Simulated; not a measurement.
**AlNH3 (doublet): one geometry, many settings at a displaced geometry (v1)**

Aim: run AlNH3 (doublet) at one geometry under a spread of methods and options, and see what each costs and gives.

The runs use an electronic-structure code, Gaussian basis; the settings change from run to run.

25 further runs of the same task are left out: 4 for a known fault of the program, 8 that didn't finish, 13 set aside as unsound or not needed.

### 1 The system

The geometry is a PBE0/def2-TZVP stationary point (not a proven minimum) with its atoms shifted at random (size 0.040 Å).

5 atoms, charge 0, spin multiplicity 2.

Atoms are counted from 1 here; the program's logs count them from 0.

Bond lengths: Al1–N2 1.755 Å, Al1–H3 1.597 Å, Al1–H4 1.589 Å, N2–H5 1.074 Å. Angles: N2–Al1–H3 115.2°, N2–Al1–H4 115.5°, H3–Al1–H4 129.4°, Al1–N2–H5 174.7°.

### 2 CASSCF(11,7)/STO-3G

in.yaml reads:

```yaml
crystal:
  periodic: [false, false, false]
  atoms:
    - {symbol: Al, position_ang: [0.002705, 0.004678, 0.592153]}
    - {symbol: N, position_ang: [0.001872, -0.011465, -1.163272]}
    - {symbol: H, position_ang: [0.049836, 1.455110, 1.258264]}
    - {symbol: H, position_ang: [-0.052941, -1.422233, 1.288067]}
    - {symbol: H, position_ang: [-0.095325, 0.001211, -2.232434]}
basis:
  gaussian: {orbitals: STO-3G}
magnetization: {spin_polarized: false, initial_magnetization: 1}
correlation: {active_space: {window: {electrons: 11, orbitals: 7}}}
output: {forces: true}
```

Command:

```sh
$ dft run in.yaml --threads 1 --pin off --events-out ev --progress --plain --max-ram 2393MiB
```

What it wrote:

```text
Functional definition: HF
  name "HF"
  cite "Fock, Z. Phys. 61, 126 (1930) doi:10.1007/BF01340294"
  parent pbe
  exchange = exact_x
  correlation = 0
195 factors; integrals over basis functions are off by at most 3.2e-5 eV
mean field evaluation 1: about -8009.6211 eV, gradient 2.0e1 eV
mean field evaluation 2: about -8009.6306 eV, gradient 2.0e1 eV
mean field evaluation 4: about -8011.8483 eV, gradient 1.1e0 eV
mean field evaluation 8: about -8011.8548 eV, gradient 9.3e-5 eV
mean field evaluation 16: about -8011.8068 eV, gradient 4.8e-1 eV
mean field -8011.85477115 eV, -294.4302322094 hartree, gradient 9.1e-7 eV, S^2 0.750000; 4 other end points of the search recorded, 0 dependent functions left out
reference -8011.85477115 eV, -294.4302322094 hartree; 12, 11 occupied and 5, 6 virtual orbitals, 195 factors
state -8012.48116878 eV, -294.4532518980 hartree
the orbitals are reached from a further start. From the first start the search ends at -8012.35677786 eV, -294.4486806160 hartree
the calculation of the forces begins
Total energy: -8012.48116878 eV, -294.4532518980 hartree
Atom 0 at     0.002705     0.004678     0.592153 Å, force    -0.201221     0.153893    -0.121661 eV/Å
Atom 1 at     0.001872    -0.011465    -1.163272 Å, force     0.127666     0.005136     0.823821 eV/Å
Atom 2 at     0.049836     1.455110     1.258264 Å, force    -0.043213    -2.532133    -1.014564 eV/Å
Atom 3 at    -0.052941    -1.422233     1.288067 Å, force     0.130779     2.375493    -1.018747 eV/Å
Atom 4 at    -0.095325     0.001211    -2.232434 Å, force    -0.014011    -0.002390     1.331150 eV/Å
Dipole moment:    -0.022165     0.000340     0.062136 e Å
```

It took 0.54 s on 1 thread of Arm Neoverse V1, shared host.

From the report: 147 determinants; active occupations 2.00, 2.00, 2.00, 2.00, 1.97, 1.00, 0.03.

### 3 BCCD(T) on UHF/cc-pVDZ

in.yaml: that of step 2 with these lines changed.

```diff
@@ -9,5 +9,5 @@
 basis:
-  gaussian: {orbitals: STO-3G}
-magnetization: {spin_polarized: false, initial_magnetization: 1}
-correlation: {active_space: {window: {electrons: 11, orbitals: 7}}}
-output: {forces: true}
+  gaussian: {orbitals: cc-pVDZ}
+magnetization: {spin_polarized: true, initial_magnetization: 1}
+correlation: {method: bccd_t, electrons: outside_noble_gas, diis_vectors: 2}
+scf: {lower_state_search: light}
```

Same command.

What it wrote, shortened:

```text
Functional definition: HF
  name "HF"
  cite "Fock, Z. Phys. 61, 126 (1930) doi:10.1007/BF01340294"
  parent pbe
[...]
448 factors; integrals over basis functions are off by at most 8.9e-4 eV
[...]
mean field -8110.86413952 eV, -298.0687593862 hartree, gradient 2.6e-6 eV, S^2 0.765864; 6 other end points of the search recorded, 0 dependent functions left out
determinant -8110.86413952 eV, -298.0687593862 hartree, with singles and doubles -8117.31480573 eV, -298.3058169969 hartree
determinant -8110.35563800 eV, -298.0500722999 hartree, with singles and doubles -8116.71074690 eV, -298.2836182443 hartree
6 core orbitals not correlated: weight in the atoms' cores, before any rotation towards them, 1.000 or more for the frozen orbitals, at most 0.000 for the correlated occupied ones
reference -8110.86413952 eV, -298.0687593862 hartree; 6, 5 occupied and 35, 36 virtual orbitals, 448 factors
second order -5.54991666 eV of doubles, -0.00000000 eV of singles
cycle   1  -6.43864280 eV  change    1.2e-2 eV  update   6.8e-3
[...]
cycle  11  -6.44016018 eV  change    7.3e-7 eV  update   8.6e-6
perturbative correction -0.15206884 eV, -0.0055884268 hartree
Total energy: -8117.45636854 eV, -298.3110193343 hartree
```

Wall time 2.8 s (1 thread of Arm Neoverse V1, shared host).

From the report: ⟨S²⟩ of the determinant 0.766 (pure doublet: 0.75); correlation -6.5922 eV; largest double amplitude 0.04.

### 4 CCSD(T) on UHF/cc-pVDZ

in.yaml: that of step 3 with these lines changed.

```diff
@@ -11,3 +11,3 @@
 magnetization: {spin_polarized: true, initial_magnetization: 1}
-correlation: {method: bccd_t, electrons: outside_noble_gas, diis_vectors: 2}
-scf: {lower_state_search: light}
+correlation: {method: ccsd_t, electrons: outside_noble_gas}
+scf: {lower_state_search: off}
```

The command is unchanged.

What it wrote, shortened:

```text
Functional definition: HF
  name "HF"
  cite "Fock, Z. Phys. 61, 126 (1930) doi:10.1007/BF01340294"
  parent pbe
[...]
448 factors; integrals over basis functions are off by at most 8.9e-4 eV
[...]
mean field -8110.86413952 eV, -298.0687593862 hartree, gradient 2.6e-6 eV, S^2 0.765864; 0 other end points of the search recorded, 0 dependent functions left out
6 core orbitals not correlated: weight in the atoms' cores, before any rotation towards them, 1.000 or more for the frozen orbitals, at most 0.000 for the correlated occupied ones
reference -8110.86413952 eV, -298.0687593862 hartree; 6, 5 occupied and 35, 36 virtual orbitals, 448 factors
second order -5.54991666 eV of doubles, -0.00000000 eV of singles
cycle   1  -6.14813604 eV  change   -6.0e-1 eV  update   6.9e-2
[...]
cycle  11  -6.45249089 eV  change   -6.1e-6 eV  update   1.4e-5
perturbative correction -0.13864533 eV, -0.0050951220 hartree
Total energy: -8117.45527575 eV, -298.3109791748 hartree
Checks for a lower state left out: stability, starts, cluster_reference, orbital_swaps, neighbouring_geometries, increment
```

It took 0.99 s on 1 thread of Arm Neoverse V1, shared host.

From the report: ⟨S²⟩ of the determinant 0.766 (pure doublet: 0.75); correlation -6.5911 eV; T1 0.020; largest double amplitude 0.04.

### 5 CCSD on UHF/cc-pVDZ

in.yaml: that of step 4 with these lines changed.

```diff
@@ -11,3 +11,3 @@
 magnetization: {spin_polarized: true, initial_magnetization: 1}
-correlation: {method: ccsd_t, electrons: outside_noble_gas}
-scf: {lower_state_search: off}
+correlation: {method: ccsd, electrons: outside_noble_gas}
+accuracy: high
```

The command is unchanged.

What it wrote, shortened:

```text
Functional definition: HF
  name "HF"
  cite "Fock, Z. Phys. 61, 126 (1930) doi:10.1007/BF01340294"
  parent pbe
[...]
996 factors; integrals over basis functions are off by at most 3.5e-9 eV
[...]
mean field -8110.86423834 eV, -298.0687630177 hartree, gradient 6.4e-8 eV, S^2 0.765864; 6 other end points of the search recorded, 0 dependent functions left out
determinant -8110.86423834 eV, -298.0687630177 hartree, with singles and doubles -8117.31490165 eV, -298.3058205219 hartree
determinant -8110.35573735 eV, -298.0500759512 hartree, with singles and doubles -8116.71084497 eV, -298.2836218484 hartree
6 core orbitals not correlated: weight in the atoms' cores, before any rotation towards them, 1.000 or more for the frozen orbitals, at most 0.000 for the correlated occupied ones
reference -8110.86423834 eV, -298.0687630177 hartree; 6, 5 occupied and 35, 36 virtual orbitals, 996 factors
second order -5.54995663 eV of doubles, -0.00000000 eV of singles
cycle   1  -6.45124721 eV  change   -5.8e-4 eV  update   1.4e-3
[...]
cycle  24  -6.45247990 eV  change   7.4e-11 eV  update   1.1e-9
Total energy: -8117.31671824 eV, -298.3058872803 hartree
```

It took 4.8 s on 1 thread of Arm Neoverse V1, shared host.

From the report: ⟨S²⟩ of the determinant 0.766 (pure doublet: 0.75); correlation -6.4525 eV; T1 0.020; largest double amplitude 0.04.

### 6 CCSD(T)/STO-3G

in.yaml: that of step 5 with these lines changed.

```diff
@@ -9,5 +9,5 @@
 basis:
-  gaussian: {orbitals: cc-pVDZ}
-magnetization: {spin_polarized: true, initial_magnetization: 1}
-correlation: {method: ccsd, electrons: outside_noble_gas}
-accuracy: high
+  gaussian: {orbitals: STO-3G}
+magnetization: {spin_polarized: false, initial_magnetization: 1}
+hamiltonian: {xc: {name: r2SCAN}}
+correlation: {method: ccsd_t, electrons: outside_noble_gas}
```

The command is unchanged.

What it wrote, shortened:

```text
Functional definition: r2SCAN
  name "r2SCAN"
  cite "Furness, Kaplan, Ning, Perdew & Sun, J. Phys. Chem. Lett. 11, 8208 (2020) doi:10.1021/acs.jpclett.0c02405"
  cite "Furness, Kaplan, Ning, Perdew & Sun, J. Phys. Chem. Lett. 11, 9248 (2020) doi:10.1021/acs.jpclett.0c03077"
  parent r2scan
[...]
195 factors; integrals over basis functions are off by at most 3.2e-5 eV
[...]
mean field -8032.45947807 eV, -295.1874412223 hartree, gradient 9.7e-7 eV, S^2 0.750000; 3 other end points of the search recorded, 0 dependent functions left out
[...]
6 core orbitals not correlated: weight in the atoms' cores, before any rotation towards them, 0.999 or more for the frozen orbitals, at most 0.001 for the correlated occupied ones
reference -8011.46109425 eV, -294.4157648503 hartree; 6, 5 occupied and 5, 6 virtual orbitals, 195 factors
second order -1.94733097 eV of doubles, -0.27883627 eV of singles
cycle   1  -2.43168513 eV  change   -2.2e-1 eV  update   7.8e-2
[...]
cycle  11  -2.73539322 eV  change   -7.1e-8 eV  update   1.1e-5
perturbative correction -0.08440542 eV, -0.0031018421 hartree
Total energy: -8014.28089289 eV, -294.5193905391 hartree
```

Run time: 2.3 s. Hardware: 1 thread of Arm Neoverse V1, shared host.

From the report: correlation -2.8198 eV; T1 0.020; largest double amplitude 0.07. The orbitals are Kohn-Sham ones, so correlation energy and T1 don't compare with those on Hartree-Fock orbitals.

### 7 MP2 on ROHF/cc-pVDZ

in.yaml: that of step 6 with these lines changed.

```diff
@@ -9,5 +9,5 @@
 basis:
-  gaussian: {orbitals: STO-3G}
+  gaussian: {orbitals: cc-pVDZ}
 magnetization: {spin_polarized: false, initial_magnetization: 1}
-hamiltonian: {xc: {name: r2SCAN}}
-correlation: {method: ccsd_t, electrons: outside_noble_gas}
+correlation: {method: mp2, electrons: valence}
+output: {forces: true}
```

The command is unchanged.

What it wrote, shortened:

```text
Functional definition: HF
  name "HF"
  cite "Fock, Z. Phys. 61, 126 (1930) doi:10.1007/BF01340294"
  parent pbe
[...]
448 factors; integrals over basis functions are off by at most 8.9e-4 eV
[...]
mean field -8110.74184021 eV, -298.0642649693 hartree, gradient 2.7e-6 eV, S^2 0.750000; 4 other end points of the search recorded, 0 dependent functions left out
[...]
6 core orbitals not correlated: weight in the atoms' cores, before any rotation towards them, 1.000 or more for the frozen orbitals, at most 0.000 for the correlated occupied ones
reference -8110.74184021 eV, -298.0642649693 hartree; 6, 5 occupied and 35, 36 virtual orbitals, 448 factors
second order -5.59616148 eV of doubles, -0.07265888 eV of singles
[...]
Total energy: -8116.41066057 eV, -298.2725902752 hartree
Atom 0 at     0.002705     0.004678     0.592153 Å, force    -0.073451     0.101106     0.583970 eV/Å
Atom 1 at     0.001872    -0.011465    -1.163272 Å, force    -0.203419     0.031508    -3.060254 eV/Å
Atom 2 at     0.049836     1.455110     1.258264 Å, force     0.018973    -0.270044     0.002834 eV/Å
Atom 3 at    -0.052941    -1.422233     1.288067 Å, force     0.034271     0.173479     0.040446 eV/Å
Atom 4 at    -0.095325     0.001211    -2.232434 Å, force     0.223625    -0.036049     2.433004 eV/Å
Dipole moment:    -0.027401    -0.000410    -0.200943 e Å
```

Run time: 1.2 s. Hardware: 1 thread of Arm Neoverse V1, shared host.

### 8 MP2 on UHF/6-31G*

in.yaml: that of step 7 with these lines changed.

```diff
@@ -9,5 +9,4 @@
 basis:
-  gaussian: {orbitals: cc-pVDZ}
-magnetization: {spin_polarized: false, initial_magnetization: 1}
+  gaussian: {orbitals: "6-31G*"}
+magnetization: {spin_polarized: true, initial_magnetization: 1}
 correlation: {method: mp2, electrons: valence}
-output: {forces: true}
```

Same command.

What it wrote:

```text
Functional definition: HF
  name "HF"
  cite "Fock, Z. Phys. 61, 126 (1930) doi:10.1007/BF01340294"
  parent pbe
  exchange = exact_x
  correlation = 0
397 factors; integrals over basis functions are off by at most 7.4e-4 eV
mean field evaluation 1: about -8106.0721 eV, gradient 2.3e1 eV
mean field evaluation 2: about -8106.0903 eV, gradient 2.3e1 eV
mean field evaluation 4: about -8110.1302 eV, gradient 3.0e0 eV
mean field evaluation 8: about -8110.3220 eV, gradient 1.6e-1 eV
mean field evaluation 16: about -8109.9659 eV, gradient 4.9e0 eV
mean field evaluation 32: about -8109.9273 eV, gradient 1.7e0 eV
mean field -8110.32270957 eV, -298.0488622027 hartree, gradient 3.5e-6 eV, S^2 0.764974; 4 other end points of the search recorded, 0 dependent functions left out
6 core orbitals not correlated: weight in the atoms' cores, before any rotation towards them, 1.000 or more for the frozen orbitals, at most 0.000 for the correlated occupied ones
reference -8110.32270957 eV, -298.0488622027 hartree; 6, 5 occupied and 28, 29 virtual orbitals, 397 factors
second order -5.00190746 eV of doubles, -0.00000000 eV of singles
Total energy: -8115.32461703 eV, -298.2326789113 hartree
```

Wall time 0.42 s (1 thread of Arm Neoverse V1, shared host).

From the report: ⟨S²⟩ of the determinant 0.765 (pure doublet: 0.75).

### 9 MP2 on ROHF/cc-pVDZ

in.yaml: that of step 8 with these lines changed.

```diff
@@ -9,4 +9,5 @@
 basis:
-  gaussian: {orbitals: "6-31G*"}
-magnetization: {spin_polarized: true, initial_magnetization: 1}
-correlation: {method: mp2, electrons: valence}
+  gaussian: {orbitals: cc-pVDZ}
+magnetization: {spin_polarized: false, initial_magnetization: 1}
+correlation: {method: mp2, electrons: outside_noble_gas}
+output: {forces: true}
```

Launched as before.

What it wrote, shortened:

```text
Functional definition: HF
  name "HF"
  cite "Fock, Z. Phys. 61, 126 (1930) doi:10.1007/BF01340294"
  parent pbe
[...]
448 factors; integrals over basis functions are off by at most 8.9e-4 eV
[...]
mean field -8110.74184021 eV, -298.0642649693 hartree, gradient 2.7e-6 eV, S^2 0.750000; 4 other end points of the search recorded, 0 dependent functions left out
[...]
6 core orbitals not correlated: weight in the atoms' cores, before any rotation towards them, 1.000 or more for the frozen orbitals, at most 0.000 for the correlated occupied ones
reference -8110.74184021 eV, -298.0642649693 hartree; 6, 5 occupied and 35, 36 virtual orbitals, 448 factors
second order -5.59616148 eV of doubles, -0.07265888 eV of singles
[...]
Total energy: -8116.41066057 eV, -298.2725902752 hartree
Atom 0 at     0.002705     0.004678     0.592153 Å, force    -0.073451     0.101106     0.583970 eV/Å
Atom 1 at     0.001872    -0.011465    -1.163272 Å, force    -0.203419     0.031508    -3.060254 eV/Å
Atom 2 at     0.049836     1.455110     1.258264 Å, force     0.018973    -0.270044     0.002834 eV/Å
Atom 3 at    -0.052941    -1.422233     1.288067 Å, force     0.034271     0.173479     0.040446 eV/Å
Atom 4 at    -0.095325     0.001211    -2.232434 Å, force     0.223625    -0.036049     2.433004 eV/Å
Dipole moment:    -0.027401    -0.000410    -0.200943 e Å
```

Wall time 1.2 s (1 thread of Arm Neoverse V1, shared host).

### 10 CCSDT(Q)/B on UHF/STO-3G

in.yaml: that of step 9 with these lines changed.

```diff
@@ -9,5 +9,4 @@
 basis:
-  gaussian: {orbitals: cc-pVDZ}
-magnetization: {spin_polarized: false, initial_magnetization: 1}
-correlation: {method: mp2, electrons: outside_noble_gas}
-output: {forces: true}
+  gaussian: {orbitals: STO-3G, point_charges: [{charge: 1.00, position_ang: [2.703, -0.438, 0.735]}]}
+magnetization: {spin_polarized: true, initial_magnetization: 1}
+correlation: {method: ccsdt_q_b, electrons: outside_noble_gas}
```

Launched as before.

What it wrote, shortened:

```text
Functional definition: HF
  name "HF"
  cite "Fock, Z. Phys. 61, 126 (1930) doi:10.1007/BF01340294"
  parent pbe
[...]
286 factors; integrals over basis functions are off by at most 2.9e-8 eV
[...]
mean field -8011.40512974 eV, -294.4137081923 hartree, gradient 1.1e-6 eV, S^2 0.767925; 6 other end points of the search recorded, 0 dependent functions left out
determinant -8011.40512974 eV, -294.4137081923 hartree, with singles and doubles -8013.88636815 eV, -294.5048920223 hartree
determinant -8010.59524259 eV, -294.3839453887 hartree, with singles and doubles -8012.79819110 eV, -294.4649022534 hartree
6 core orbitals not correlated: weight in the atoms' cores, before any rotation towards them, 0.999 or more for the frozen orbitals, at most 0.000 for the correlated occupied ones
reference -8011.40512974 eV, -294.4137081923 hartree; 6, 5 occupied and 5, 6 virtual orbitals, 286 factors
second order -1.73494275 eV of doubles, -0.00000000 eV of singles
cycle   1  -2.13167675 eV  change   -4.0e-1 eV  update   8.4e-2
[...]
cycle  21  -2.58257055 eV  change    2.4e-7 eV  update   1.1e-6
perturbative correction 0.00276892 eV, 0.0001017559 hartree
Total energy: -8013.98493136 eV, -294.5085141535 hartree
```

Run time: 0.75 s. Hardware: 1 thread of Arm Neoverse V1, shared host.

From the report: ⟨S²⟩ of the determinant 0.768 (pure doublet: 0.75); correlation -2.5798 eV; T1 0.025; largest double amplitude 0.08.

### 11 The runs in one table

Where basis and cores are those of an earlier UCCSDT(Q)/cc-pVDZ run (-8117.4958 eV), and the state is the same kind, the miss against it is given.

```tsv
level	correlated	functions	energy (eV)	from UCCSDT(Q) (meV)	time
CASSCF(11,7)/STO-3G		17	-8012.4812		0.54 s
BCCD(T) on UHF/cc-pVDZ	outside noble gas	47	-8117.4564	39.4	2.8 s
CCSD(T) on UHF/cc-pVDZ	outside noble gas	47	-8117.4553	40.5	0.99 s
CCSD on UHF/cc-pVDZ	outside noble gas	47	-8117.3167	179.1	4.8 s
CCSD(T)/STO-3G (on r2SCAN orbitals)	outside noble gas	17	-8014.2809		2.3 s
MP2 on ROHF/cc-pVDZ	valence	47	-8116.4107	1085.1	1.2 s
MP2 on UHF/6-31G*	valence	40	-8115.3246		0.42 s
MP2 on ROHF/cc-pVDZ	outside noble gas	47	-8116.4107	1085.1	1.2 s
CCSDT(Q)/B on UHF/STO-3G (beside a point charge)	outside noble gas	17	-8013.9849		0.75 s
```

### 12 Results

```
quantity                       value
    runs                           9
quickest   MP2 on UHF/6-31G*, 0.42 s
 slowest  CCSD on UHF/cc-pVDZ, 4.8 s
```

In words: Total energies in different bases, with other cores or another treatment of relativity can't be set against each other. CCSD on UHF/cc-pVDZ took 11 times as long as MP2 on UHF/6-31G*; the jobs differ in more than the method. Among the correlated runs with a miss given, it spans +39 to +1085 meV.
